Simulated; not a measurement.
For rock-salt KF, rVV10 (plane waves, PAW) gives:

```
Quantity                                 Value
------------------------------  --------------
equilibrium lattice constant a         5.320 Å
enthalpy of formation           -2.877 eV/atom
```

What does HSE06 (plane waves, PAW) give for the same quantities?


- lattice constant a: 5.370 Å (rises by 0.9 %)
- formation enthalpy: -2.794 eV/atom (moves by +0.083 eV/atom)

For comparison: lattice constant a 5.311 Å (measured, low temperature, no zero-point or thermal correction; as tabulated in Doll and Stoll (1997), arXiv:cond-mat/9707218); formation enthalpy -2.946 eV/atom (measured, 298 K, not corrected to a static lattice; as tabulated in Friedrich et al. (2018), arXiv:1811.08952).

Changes are worked out from the printed values.

Unless a cell is named, each level is at its own relaxed cell (rVV10 18.82, HSE06 19.36 Å³/atom).

Caveats: formation enthalpies are static-lattice values against bcc K and F₂ gas, and a second code gives them about 0.08 eV per F atom lower. Hybrids on metals, here the K reference, are sensitive to the k mesh and can open a false gap (HSE06). The program's density-functional and Hartree–Fock values are scalar-relativistic unless marked +SOC, with PAW data made under PBE.

The program is a quantum-chemistry and plane-wave code.
